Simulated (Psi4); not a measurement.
# U-revPBE/cc-pVTZ run of NO2 (nitrogen dioxide), part 2 of 2

Psi4 1.11. The steps go on from the part before.

## (3) The distorted shape: energy and gradient at U-revPBE/cc-pVTZ

input.json reads:

```json
{
  "schema_name": "qcschema_input",
  "schema_version": 1,
  "molecule": {
    "schema_name": "qcschema_molecule",
    "schema_version": 2,
    "symbols": ["O", "N", "O"],
    "geometry": [0.21433463, -2.66882808, -0.16387705, -0.68371992, -0.64100077, -0.44074082, 0.10523885, 2.06225812, 0.27452051],
    "molecular_charge": 0,
    "molecular_multiplicity": 2,
    "fix_symmetry": "c1",
    "fix_com": true,
    "fix_orientation": true
  },
  "driver": "gradient",
  "model": {
    "method": "revpbe",
    "basis": "cc-pVTZ"
  },
  "keywords": {
    "reference": "uks",
    "puream": true,
    "e_convergence": 1e-09,
    "d_convergence": 1e-08,
    "scf_type": "pk",
    "dft_radial_points": 99,
    "dft_spherical_points": 590,
    "maxiter": 100,
    "scf_properties": ["LOWDIN_CHARGES", "MAYER_INDICES", "MULLIKEN_CHARGES"]
  }
}
```

On the command line:

```bash
psi4 --qcschema input.json -n 1 --memory 2200MB
```

stdout:

```text
Psi4 1.11 release

gradient() will perform analytic gradient computation.

   => Loading Basis Set <=

    Name: CC-PVTZ
    Role: ORBITAL
    Keyword: BASIS

         ---------------------------------------------------------
                                   SCF
                              UKS Reference
                        1 Threads,   2098 MiB Core
         ---------------------------------------------------------

  ==> Geometry <==

    Molecular point group: c1
    Full point group: C1

    Geometry (in Bohr), charge = 0, multiplicity = 2:

       Center              X                  Y                   Z               Mass
    ------------   -----------------  -----------------  -----------------  -----------------
         O            0.214334630000    -2.668828080000    -0.163877050000    15.994914619570
         N           -0.683719920000    -0.641000770000    -0.440740820000    14.003074004430
         O            0.105238850000     2.062258120000     0.274520510000    15.994914619570

  Running in c1 symmetry.

  Rotational constants: A =      6.23770  B =      0.31706  C =      0.30173 [cm^-1]
  Rotational constants: A = 187001.65725  B =   9505.30449  C =   9045.52021 [MHz]
  Nuclear repulsion =   57.796282827446461

  Charge       = 0
  Multiplicity = 2
  Electrons    = 23
  Nalpha       = 12
  Nbeta        = 11

  ==> Algorithm <==

  SCF Algorithm Type is PK.
  DIIS enabled.
  MOM disabled.
  Fractional occupation disabled.
  Guess Type is SAD.
  Energy threshold   = 1.00e-09
  Density threshold  = 1.00e-08
  Integral threshold = 1.00e-12

  ==> Primary Basis <==

  Basis Set: CC-PVTZ
    Blend: CC-PVTZ
    Number of shells: 30
    Number of basis functions: 90
    Number of Cartesian functions: 105
    Spherical Harmonics?: true
    Max angular momentum: 3

  ==> DFT Potential <==

   => LibXC <=

    Version 7.1.2

   => Composite Functional: REVPBE <=

    revPBE GGA Exchange-Correlation Functional

    Deriv               =              1
    GGA                 =           TRUE
    Meta                =          FALSE

    Exchange Hybrid     =          FALSE
    MP2 Hybrid          =          FALSE

   => Exchange Functionals <=

    1.0000   XC_GGA_X_PBE_R

   => Correlation Functionals <=

    1.0000     XC_GGA_C_PBE

   => LibXC Density Thresholds  <==

    XC_GGA_C_PBE:  1.00E-12
    XC_GGA_X_PBE_R:  1.00E-15

   => Molecular Quadrature <=

    Radial Scheme          =       TREUTLER
    Pruning Scheme         =           NONE
    Nuclear Scheme         =       TREUTLER

    Blocking Scheme        =         OCTREE
    BS radius alpha        =              1
    Pruning alpha          =              1
    Radial Points          =             99
    Spherical Points       =            590
    Total Points           =         165932
    Total Blocks           =           1280
    Max Points             =            256
    Max Functions          =             90
    Weights Tolerance      =       1.00E-15

  ==> Integral Setup <==

  Using in-core PK algorithm.
   Calculation information:
      Number of atoms:                   3
      Number of AO shells:              30
      Number of primitives:             78
      Number of atomic orbitals:       105
      Number of basis functions:        90

      Integral cutoff                 1.00e-12
      Number of threads:                 1

  Performing in-core PK
  Using 16773120 doubles for integral storage.
  We computed 107690 shell quartets total.
  Whereas there are 108345 unique shell quartets.

  ==> DiskJK: Disk-Based J/K Matrices <==

    J tasked:                  Yes
    K tasked:                   No
    wK tasked:                  No
    Memory [MiB]:             1195
    Schwarz Cutoff:          1E-12

  Cached 100.0% of DFT collocation blocks in 0.370 [GiB].

  Minimum eigenvalue in the overlap matrix is 2.8245246181E-03.
  Reciprocal condition number of the overlap matrix is 6.9204463389E-04.
    Using symmetric orthogonalization.

  ==> Pre-Iterations <==

  SCF Guess: Superposition of Atomic Densities via on-the-fly atomic UHF (no occupation information).

   -------------------------
    Irrep   Nso     Nmo
   -------------------------
     A         90      90
   -------------------------
    Total      90      90
   -------------------------

  ==> Iterations <==

                        Total Energy        Delta E     RMS |[F,P]|

   @UKS iter SAD:  -204.54557426262497   -2.04546e+02   0.00000e+00
   @UKS iter   1:  -204.94488770130607   -3.99313e-01   6.27935e-03 ADIIS/DIIS
   @UKS iter   2:  -201.80803800744511    3.13685e+00   2.49835e-02 ADIIS/DIIS
   @UKS iter   3:  -204.96844243385240   -3.16040e+00   5.77601e-03 ADIIS/DIIS
   @UKS iter   4:  -204.98059834825426   -1.21559e-02   5.30649e-03 ADIIS/DIIS
   @UKS iter   5:  -205.06690489694694   -8.63065e-02   8.42686e-04 ADIIS/DIIS
   @UKS iter   6:  -205.06756362495213   -6.58728e-04   6.94919e-04 ADIIS/DIIS
   @UKS iter   7:  -205.06855417849047   -9.90554e-04   4.49520e-04 ADIIS/DIIS
   @UKS iter   8:  -205.06911695915582   -5.62781e-04   1.94722e-04 ADIIS/DIIS
   @UKS iter   9:  -205.06924693478942   -1.29976e-04   2.40479e-05 DIIS
   @UKS iter  10:  -205.06924882308084   -1.88829e-06   6.81194e-06 DIIS
   @UKS iter  11:  -205.06924897215592   -1.49075e-07   2.25900e-06 DIIS
   @UKS iter  12:  -205.06924898929915   -1.71432e-08   4.98540e-07 DIIS
   @UKS iter  13:  -205.06924899023568   -9.36524e-10   4.83303e-08 DIIS
   @UKS iter  14:  -205.06924899024426   -8.58336e-12   1.19110e-08 DIIS
   @UKS iter  15:  -205.06924899024520   -9.37916e-13   1.08429e-08 DIIS
   @UKS iter  16:  -205.06924899024571   -5.11591e-13   1.34717e-09 DIIS
  Energy and wave function converged.

  ==> Post-Iterations <==

   Electrons on quadrature grid:
      Nalpha   =   12.0000000336 ; deviation = 3.360e-08
      Nbeta    =   11.0000000320 ; deviation = 3.200e-08
      Ntotal   =   23.0000000656 ; deviation = 6.560e-08

   @Spin Contamination Metric:   6.424200557E-03
   @S^2 Expected:                7.500000000E-01
   @S^2 Observed:                7.564242006E-01
   @S   Expected:                5.000000000E-01
   @S   Observed:                5.000000000E-01

    Orbital Energies [Eh]
    ---------------------

    Alpha Occupied:

       1A    -18.916855     2A    -18.855014     3A    -14.223142
       4A     -1.166051     5A     -0.917419     6A     -0.639104
       7A     -0.504288     8A     -0.487121     9A     -0.483531
      10A     -0.306263    11A     -0.305668    12A     -0.266741

    Alpha Virtual:

      13A     -0.166351    14A     -0.054866    15A      0.214810
      16A      0.377978    17A      0.387274    18A      0.402237
      19A      0.423108    20A      0.489200    21A      0.524360
      22A      0.551244    23A      0.595617    24A      0.615625
      25A      0.633764    26A      0.857176    27A      0.866870
      28A      0.978099    29A      1.115411    30A      1.175149
      31A      1.269972    32A      1.326997    33A      1.356214
      34A      1.403803    35A      1.421195    36A      1.542977
      37A      1.724137    38A      1.861597    39A      1.947095
      40A      1.985099    41A      2.072616    42A      2.156353
      43A      2.706748    44A      2.765699    45A      3.011085
      46A      3.402147    47A      3.424349    48A      3.425281
      49A      3.470675    50A      3.549559    51A      3.629758
      52A      3.650460    53A      3.759884    54A      3.798500
      55A      3.927871    56A      3.964105    57A      4.090330
      58A      4.260397    59A      4.276251    60A      4.371706
      61A      4.518894    62A      4.574523    63A      4.781318
      64A      4.910762    65A      4.913834    66A      4.972199
      67A      4.973884    68A      5.006129    69A      5.042682
      70A      5.154638    71A      5.243491    72A      5.375161
      73A      5.540576    74A      5.783433    75A      5.991240
      76A      6.004060    77A      6.023977    78A      6.031143
      79A      6.057547    80A      6.151575    81A      6.194117
      82A      6.371755    83A      6.402176    84A      6.635486
      85A      6.697353    86A      6.820304    87A      6.988197
      88A      7.461610    89A      8.247979    90A     12.535273

    Beta Occupied:

       1A    -18.912776     2A    -18.840593     3A    -14.218127
       4A     -1.157714     5A     -0.885152     6A     -0.622038
       7A     -0.485002     8A     -0.482885     9A     -0.461275
      10A     -0.291754    11A     -0.278853

    Beta Virtual:

      12A     -0.204892    13A     -0.156443    14A     -0.033388
      15A      0.224032    16A      0.390637    17A      0.390742
      18A      0.410847    19A      0.433786    20A      0.495975
      21A      0.540311    22A      0.554488    23A      0.616444
      24A      0.622977    25A      0.641732    26A      0.866629
      27A      0.880065    28A      0.982870    29A      1.133856
      30A      1.186444    31A      1.284674    32A      1.343135
      33A      1.362981    34A      1.412384    35A      1.444848
      36A      1.557120    37A      1.731444    38A      1.886350
      39A      1.963951    40A      1.994187    41A      2.086340
      42A      2.176472    43A      2.713434    44A      2.793831
      45A      3.024951    46A      3.413460    47A      3.432425
      48A      3.461853    49A      3.479025    50A      3.584073
      51A      3.649521    52A      3.674384    53A      3.766873
      54A      3.809587    55A      3.935707    56A      3.984181
      57A      4.101451    58A      4.285925    59A      4.297875
      60A      4.395216    61A      4.536063    62A      4.582726
      63A      4.801629    64A      4.921018    65A      4.923808
      66A      5.002778    67A      5.003268    68A      5.042850
      69A      5.073154    70A      5.166982    71A      5.256927
      72A      5.424232    73A      5.561339    74A      5.809883
      75A      6.011788    76A      6.024831    77A      6.042780
      78A      6.065917    79A      6.088811    80A      6.199370
      81A      6.207675    82A      6.403945    83A      6.419900
      84A      6.672807    85A      6.699769    86A      6.837070
      87A      7.007087    88A      7.485182    89A      8.277841
      90A     12.544221

    Final Occupation by Irrep:
              A
    DOCC [    11 ]
    SOCC [     1 ]
    NA   [    12 ]
    NB   [    11 ]

  @UKS Final Energy:  -205.06924899024571

   => Energetics <=

    Nuclear Repulsion Energy =             57.7962828274464613
    One-Electron Energy =                -394.9150807198730035
    Two-Electron Energy =                 155.7735809040768231
    DFT Exchange-Correlation Energy =     -23.7240320018959991
    Empirical Dispersion Energy =           0.0000000000000000
    VV10 Nonlocal Energy =                  0.0000000000000000
    Total Energy =                       -205.0692489902457112

  UHF NO Occupations:
  HONO-2 :   10  A 1.9991558
  HONO-1 :   11  A 1.9980097
  HONO-0 :   12  A 1.0000000
  LUNO+0 :   13  A 0.0019903
  LUNO+1 :   14  A 0.0008442
  LUNO+2 :   15  A 0.0001810
  LUNO+3 :   16  A 0.0001226

Computation Completed

Properties will be evaluated at   0.000000,   0.000000,   0.000000 [a0]

Properties computed using the SCF density matrix

 Multipole Moments:

 ------------------------------------------------------------------------------------
     Multipole            Electronic (a.u.)      Nuclear  (a.u.)        Total (a.u.)
 ------------------------------------------------------------------------------------

 L = 1.  Multiply by 2.5417464519 to convert [e a0] to [Debye]
 Dipole X            :          2.2035425           -2.2294516           -0.0259091
 Dipole Y            :          8.8766717           -9.3395651           -0.4628934
 Dipole Z            :          2.1371721           -2.2000381           -0.0628659
 Magnitude           :                                                    0.4678608

 ------------------------------------------------------------------------------------
  Mulliken Charges: (a.u.)
   Center  Symbol    Alpha    Beta     Spin     Total
       1     O     4.08120  3.93658  0.14462 -0.01778
       2     N     3.52233  3.27525  0.24708  0.20242
       3     O     4.39647  3.78817  0.60830 -0.18464

   Total alpha = 12.00000, Total beta = 11.00000, Total charge =  0.00000

  Lowdin Charges: (a.u.)
   Center  Symbol    Alpha    Beta     Spin     Total
       1     O     3.99269  3.84470  0.14799  0.16260
       2     N     3.66599  3.38747  0.27852 -0.05347
       3     O     4.34131  3.76782  0.57349 -0.10913

  Total alpha = 12.00000, Total beta = 11.00000, Total charge =  0.00000

  Mayer Bond Indices:

  Total Bond Index:
  Irrep: 1 Size: 3 x 3

                 1                   2                   3

    1     0.00000000000000     1.99404248847946     0.40745703331226
    2     1.99404248847946     0.00000000000000     1.42320175780227
    3     0.40745703331226     1.42320175780227     0.00000000000000

  Alpha Contribution:
  Irrep: 1 Size: 3 x 3

                 1                   2                   3

    1     0.00000000000000     0.93173853932175     0.16385368165264
    2     0.93173853932175     0.00000000000000     0.60378836502126
    3     0.16385368165264     0.60378836502126     0.00000000000000

  Beta Contribution:
  Irrep: 1 Size: 3 x 3

                 1                   2                   3

    1     0.00000000000000     1.06230394915770     0.24360335165962
    2     1.06230394915770     0.00000000000000     0.81941339278102
    3     0.24360335165962     0.81941339278102     0.00000000000000

  Atomic Valences:

 #  #
 Irrep: 1
      1:    2.401499521791718
      2:    3.417244246281729
      3:    1.830658791114536

	total time  =         14 seconds =       0.23 minutes

         ------------------------------------------------------------
                                   SCF GRAD
         ------------------------------------------------------------

  ==> Geometry <==

    Molecular point group: c1
    Full point group: C1

    Geometry (in Bohr), charge = 0, multiplicity = 2:

       Center              X                  Y                   Z               Mass
    ------------   -----------------  -----------------  -----------------  -----------------
         O            0.214334630000    -2.668828080000    -0.163877050000    15.994914619570
         N           -0.683719920000    -0.641000770000    -0.440740820000    14.003074004430
         O            0.105238850000     2.062258120000     0.274520510000    15.994914619570

  Nuclear repulsion =   57.796282827446461

  ==> Basis Set <==

  Basis Set: CC-PVTZ
    Blend: CC-PVTZ
    Number of shells: 30
    Number of basis functions: 90
    Number of Cartesian functions: 105
    Spherical Harmonics?: true
    Max angular momentum: 3

  ==> DirectJKGrad: Integral-Direct SCF Gradients <==

    Gradient:                    1
    J tasked:                  Yes
    K tasked:                   No
    wK tasked:                  No
    Integrals threads:           1
    Schwarz Cutoff:          1E-12

  ==> DFT Potential <==

   => LibXC <=

    Version 7.1.2

   => Composite Functional: REVPBE <=

    revPBE GGA Exchange-Correlation Functional

    Deriv               =              1
    GGA                 =           TRUE
    Meta                =          FALSE

    Exchange Hybrid     =          FALSE
    MP2 Hybrid          =          FALSE

   => Exchange Functionals <=

    1.0000   XC_GGA_X_PBE_R

   => Correlation Functionals <=

    1.0000     XC_GGA_C_PBE

   => LibXC Density Thresholds  <==

    XC_GGA_C_PBE:  1.00E-12
    XC_GGA_X_PBE_R:  1.00E-15

   => Molecular Quadrature <=

    Radial Scheme          =       TREUTLER
    Pruning Scheme         =           NONE
    Nuclear Scheme         =       TREUTLER

    Blocking Scheme        =         OCTREE
    BS radius alpha        =              1
    Pruning alpha          =              1
    Radial Points          =             99
    Spherical Points       =            590
    Total Points           =         165932
    Total Blocks           =           1280
    Max Points             =            256
    Max Functions          =             90
    Weights Tolerance      =       1.00E-15

  -Total Gradient:
     Atom            X                  Y                   Z
    ------   -----------------  -----------------  -----------------
       1        0.001420220151    -0.033311117689    -0.002730703888
       2       -0.018553030012    -0.059660293752    -0.016408528115
       3        0.017129521431     0.092969651380     0.019137251415

	total time  =          4 seconds =       0.07 minutes

    Psi4 run time: 0:00:17.89
```

The result, in JSON:

```text
{
 "driver": "gradient",
 "model": {
  "method": "revpbe",
  "basis": "cc-pVTZ"
 },
 "success": true,
 "return_result": [0.001420220150968432, -0.03331111768853556, -0.0027307038879448575, -0.01855303001194286, -0.05966029375182791, -0.016408528114787158, 0.017129521430510927, 0.09296965138030899, 0.01913725141545701],
 "properties": {
  "calcinfo_nbasis": 90,
  "calcinfo_nmo": 90,
  "calcinfo_nalpha": 12,
  "calcinfo_nbeta": 11,
  "calcinfo_natom": 3,
  "nuclear_repulsion_energy": 57.79628282744646,
  "return_energy": -205.0692489902457,
  "return_gradient": [0.001420220150968432, -0.03331111768853556, -0.0027307038879448575, -0.01855303001194286, -0.05966029375182791, -0.016408528114787158, 0.017129521430510927, 0.09296965138030899, 0.01913725141545701],
  "scf_one_electron_energy": -394.915080719873,
  "scf_two_electron_energy": 155.77358090407682,
  "scf_xc_energy": -23.724032001896,
  "scf_dipole_moment": [-0.0259091261194504, -0.46289337021733346, -0.06286594840099102],
  "scf_total_energy": -205.0692489902457,
  "scf_total_gradient": [0.001420220150968432, -0.03331111768853556, -0.0027307038879448575, -0.01855303001194286, -0.05966029375182791, -0.016408528114787158, 0.017129521430510927, 0.09296965138030899, 0.01913725141545701],
  "scf_iterations": 16
 }
}
```

Wall time 20 s (1 thread of AMD EPYC 9R45 (Zen 5), shared host); peak memory 0.73 GiB.

## (4) What came out

The summary covers parts 1 to 2.

At U-revPBE/cc-pVTZ:

| quantity | value |
| --- | --- |
| first shape: total energy | -205.11885 Eh |
| first shape: dipole moment | 0.24 D |
| first shape: HOMO energy (highest over α and β) | -6.02 eV |
| first shape: LUMO energy (lowest over α and β) | -4.49 eV |
| first shape: ⟨S²⟩ | 0.752 |
| distorted shape: total energy | -205.06925 Eh |
| distorted shape: dipole moment | 1.19 D |
| distorted shape: HOMO energy (highest over α and β) | -7.26 eV |
| distorted shape: LUMO energy (lowest over α and β) | -5.58 eV |
| distorted shape: ⟨S²⟩ | 0.756 |
| distorted shape: largest force on an atom | 4.960 eV/Å |
| energy change with the N2–O3 bond stretched from 1.183 to 1.538 Å | 1.350 eV |

**Reading.** With the N2–O3 bond stretched from 1.183 to 1.538 Å the energy rises by 1.35 eV (130 kJ/mol). The first shape isn't relaxed at this level, so the change isn't measured from a minimum. Mulliken charges (first shape) run from -0.12 on O3 to +0.24 on N2. The measured dipole moment is 0.32 D (NIST CCCBDB); the computed value is 0.08 D (25 %) too low. Mulliken charges (distorted shape) run from -0.18 on O3 to +0.20 on N2; they depend strongly on the basis.
